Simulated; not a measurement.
**AlPH4 (triplet): correlated methods under varied settings**

What do other methods and options give for AlPH4 (triplet) at this geometry, and how long do they take?

Program: an electronic-structure code, Gaussian basis. Level of theory: the settings change from run to run. These are calculated values, not measurements.

21 further runs of the same task are left out: 1 for a known fault of the program, 7 that didn't finish, 13 set aside as unsound or not needed. Runs told in other sessions of the task aren't counted.

### Step 1. What is computed

The geometry is a PBE0/def2-TZVP stationary point (not a proven minimum).

6 atoms, charge 0, spin multiplicity 3.

Atoms are counted from 1 here; the program's logs count them from 0.

Bond lengths: Al1–P2 2.445 Å, Al1–H3 1.666 Å, Al1–H4 1.595 Å, P2–H5 1.414 Å, P2–H6 1.417 Å. Angles: P2–Al1–H3 66.0°, P2–Al1–H4 109.9°, H3–Al1–H4 114.4°, Al1–P2–H5 105.2°, Al1–P2–H6 111.3°, H5–P2–H6 96.4°.

### Step 2. CASSCF(6,4)/STO-3G

Contents of in.yaml:

```yaml
crystal:
  periodic: [false, false, false]
  atoms:
    - {symbol: Al, position_ang: [0.035572, -0.099368, 1.314200]}
    - {symbol: P, position_ang: [0.056378, 0.101792, -1.121922]}
    - {symbol: H, position_ang: [-1.211925, -0.903411, 0.557786]}
    - {symbol: H, position_ang: [-0.379300, 1.294008, 1.970397]}
    - {symbol: H, position_ang: [0.147375, -1.224328, -1.603666]}
    - {symbol: H, position_ang: [-1.240858, 0.365653, -1.627923]}
basis:
  gaussian: {orbitals: STO-3G}
magnetization: {spin_polarized: false, initial_magnetization: 2}
correlation: {active_space: {window: {electrons: 6, orbitals: 4}}}
```

On the command line:

```
> dft run in.yaml --threads 1 --pin off --events-out ev --progress --plain --max-ram 2393MiB
```

What it wrote:

```text
Functional definition: HF
  name "HF"
  cite "Fock, Z. Phys. 61, 126 (1930) doi:10.1007/BF01340294"
  parent pbe
  exchange = exact_x
  correlation = 0
242 factors; integrals over basis functions are off by at most 3.7e-5 eV
mean field evaluation 1: about -15729.8816 eV, gradient 8.8e0 eV
mean field evaluation 2: about -15729.9168 eV, gradient 8.8e0 eV
mean field evaluation 4: about -15730.8499 eV, gradient 8.3e-1 eV
mean field evaluation 8: about -15730.8650 eV, gradient 1.1e-2 eV
mean field -15730.86504122 eV, -578.0986275015 hartree, gradient 1.7e-6 eV, S^2 2.000000; 0 other end points of the search recorded, 0 dependent functions left out
reference -15730.86504122 eV, -578.0986275015 hartree; 17, 15 occupied and 5, 7 virtual orbitals, 242 factors
state -15730.86832632 eV, -578.0987482266 hartree
Total energy: -15730.86832632 eV, -578.0987482266 hartree
```

Run time: 0.18 s. Hardware: 1 thread of Arm Neoverse V2, shared host.

From the report: 16 determinants; active occupations 2.00, 2.00, 1.00, 1.00.

### Step 3. CCSD on ROHF/cc-pVDZ

in.yaml: that of step 2 with these lines changed.

```diff
@@ -10,4 +10,7 @@
 basis:
-  gaussian: {orbitals: STO-3G}
+  gaussian: {orbitals: cc-pVDZ}
 magnetization: {spin_polarized: false, initial_magnetization: 2}
-correlation: {active_space: {window: {electrons: 6, orbitals: 4}}}
+correlation: {method: ccsd, electrons: outside_noble_gas}
+accuracy: high
+scf: {omitted_lower_state_checks: [cluster_reference]}
+output: {forces: true}
```

The command is unchanged.

What it wrote (excerpt; [...] marks lines left out):

```text
Functional definition: HF
  name "HF"
  cite "Fock, Z. Phys. 61, 126 (1930) doi:10.1007/BF01340294"
  parent pbe
[...]
1294 factors; integrals over basis functions are off by at most 3.3e-9 eV
[...]
mean field -15915.61875823 eV, -584.8882013711 hartree, gradient 9.1e-9 eV, S^2 2.000000; 0 other end points of the search recorded, 0 dependent functions left out
10 core orbitals not correlated: weight in the atoms' cores, before any rotation towards them, 1.000 or more for the frozen orbitals, at most 0.000 for the correlated occupied ones
reference -15915.61875823 eV, -584.8882013711 hartree; 7, 5 occupied and 39, 41 virtual orbitals, 1294 factors
second order -4.90122790 eV of doubles, -0.08710826 eV of singles
cycle   1  -5.81038504 eV  change   -8.2e-1 eV  update   7.7e-2
[...]
cycle  25  -6.15323610 eV  change   4.1e-10 eV  update   1.1e-9
[...]
Total energy: -15921.77199433 eV, -585.1143286270 hartree
Atom 0 at     0.035572    -0.099368     1.314200 Å, force    -0.125440    -0.105165     0.411011 eV/Å
Atom 1 at     0.056378     0.101792    -1.121922 Å, force     0.218394     0.238445    -0.471893 eV/Å
Atom 2 at    -1.211925    -0.903411     0.557786 Å, force     0.009276    -0.045501     0.167014 eV/Å
Atom 3 at    -0.379300     1.294008     1.970397 Å, force     0.016331     0.039309     0.009066 eV/Å
Atom 4 at     0.147375    -1.224328    -1.603666 Å, force     0.035955    -0.187798    -0.074739 eV/Å
Atom 5 at    -1.240858     0.365653    -1.627923 Å, force    -0.154517     0.060710    -0.040458 eV/Å
Dipole moment:     0.016903    -0.084872    -0.400416 e Å
Checks for a lower state left out: cluster_reference
```

It took 14 s on 1 thread of Arm Neoverse V2, shared host; peak memory 0.33 GiB.

From the report: correlation -6.1532 eV; T1 0.027; largest double amplitude 0.03.

### Step 4. CISD/cc-pVDZ

in.yaml: that of step 3 with these lines changed.

```diff
@@ -12,5 +12,4 @@
 magnetization: {spin_polarized: false, initial_magnetization: 2}
-correlation: {method: ccsd, electrons: outside_noble_gas}
+correlation: {active_space: {ras: {orbitals: [5, 2, 39], electrons: 12, max_holes: 2, max_particles: 2}, fixed_orbitals: true}}
 accuracy: high
-scf: {omitted_lower_state_checks: [cluster_reference]}
 output: {forces: true}
```

Same command.

What it wrote (excerpt; [...] marks lines left out):

```text
Functional definition: HF
  name "HF"
  cite "Fock, Z. Phys. 61, 126 (1930) doi:10.1007/BF01340294"
  parent pbe
[...]
1294 factors; integrals over basis functions are off by at most 3.3e-9 eV
[...]
mean field -15915.61875823 eV, -584.8882013711 hartree, gradient 9.1e-9 eV, S^2 2.000000; 0 other end points of the search recorded, 0 dependent functions left out
reference -15915.61875823 eV, -584.8882013711 hartree; 17, 15 occupied and 39, 41 virtual orbitals, 1294 factors
state -15921.24505449 eV, -585.0949639451 hartree
[...]
Total energy: -15921.24505449 eV, -585.0949639451 hartree
Atom 0 at     0.035572    -0.099368     1.314200 Å, force    -0.201464    -0.089293     0.425563 eV/Å
Atom 1 at     0.056378     0.101792    -1.121922 Å, force     0.105834     0.148785    -0.556287 eV/Å
Atom 2 at    -1.211925    -0.903411     0.557786 Å, force     0.071955    -0.016859     0.199249 eV/Å
Atom 3 at    -0.379300     1.294008     1.970397 Å, force     0.036955    -0.007574    -0.018802 eV/Å
Atom 4 at     0.147375    -1.224328    -1.603666 Å, force     0.042607    -0.094374    -0.042521 eV/Å
Atom 5 at    -1.240858     0.365653    -1.627923 Å, force    -0.055887     0.059316    -0.007201 eV/Å
Dipole moment:     0.028013    -0.084651    -0.411153 e Å
```

Run time: 11 s. Hardware: 1 thread of Arm Neoverse V2, shared host; peak memory 0.29 GiB.

From the report: 333,226 determinants.

### Step 5. CISD/aug-cc-pVDZ

in.yaml: that of step 4 with these lines changed.

```diff
@@ -10,6 +10,5 @@
 basis:
-  gaussian: {orbitals: cc-pVDZ}
+  gaussian: {orbitals: aug-cc-pVDZ}
 magnetization: {spin_polarized: false, initial_magnetization: 2}
-correlation: {active_space: {ras: {orbitals: [5, 2, 39], electrons: 12, max_holes: 2, max_particles: 2}, fixed_orbitals: true}}
-accuracy: high
-output: {forces: true}
+correlation: {active_space: {ras: {orbitals: [5, 2, 73], electrons: 12, max_holes: 2, max_particles: 2}, fixed_orbitals: true}}
+scf: {lower_state_search: off}
```

Launched as before.

What it wrote:

```text
Functional definition: HF
  name "HF"
  cite "Fock, Z. Phys. 61, 126 (1930) doi:10.1007/BF01340294"
  parent pbe
  exchange = exact_x
  correlation = 0
these checks for a lower state are left out or cut short: stability, starts, cluster_reference, orbital_swaps, neighbouring_geometries, increment
885 factors; integrals over basis functions are off by at most 9.9e-4 eV
mean field evaluation 1: about -15914.3676 eV, gradient 1.1e1 eV
mean field evaluation 2: about -15914.3680 eV, gradient 1.1e1 eV
mean field evaluation 4: about -15915.6571 eV, gradient 1.1e0 eV
mean field evaluation 8: about -15915.6886 eV, gradient 1.6e-2 eV
mean field -15915.68864748 eV, -584.8907697536 hartree, gradient 1.7e-6 eV, S^2 2.000000; 0 other end points of the search recorded, 0 dependent functions left out
reference -15915.68864748 eV, -584.8907697536 hartree; 17, 15 occupied and 73, 75 virtual orbitals, 885 factors
state -15921.55914326 eV, -585.1065064945 hartree
Total energy: -15921.55914326 eV, -585.1065064945 hartree
Checks for a lower state left out: stability, starts, cluster_reference, orbital_swaps, neighbouring_geometries, increment
```

Run time: 28 s. Hardware: 1 thread of Arm Neoverse V2, shared host; peak memory 0.56 GiB.

From the report: 1,159,800 determinants.

### Step 6. All runs side by side

Where basis and cores are those of an earlier UCCSDT(Q)/cc-pVDZ run (-15921.9828 eV), and the records show the same count of frozen orbitals and kind of state, the miss against it is given; a blank cell means that this couldn't be shown.

```tsv
level	correlated	functions	energy (eV)	from UCCSDT(Q) (meV)	time
CASSCF(6,4)/STO-3G		22	-15730.8683		0.18 s
CCSD on ROHF/cc-pVDZ	outside noble gas	56	-15921.7720	210.8	14 s
CISD/cc-pVDZ	valence	56	-15921.2451		11 s
CISD/aug-cc-pVDZ	outside noble gas	90	-15921.5591		28 s
```

### Step 7. What came out

| quantity | value |
| --- | --- |
| runs | 4 |
| quickest | CASSCF(6,4)/STO-3G, 0.18 s |
| slowest | CISD/aug-cc-pVDZ, 28 s |

**Reading.** Total energies in different bases, with other cores or another treatment of relativity can't be set against each other. CISD/aug-cc-pVDZ took 156 times as long as CASSCF(6,4)/STO-3G; the jobs differ in more than the method.
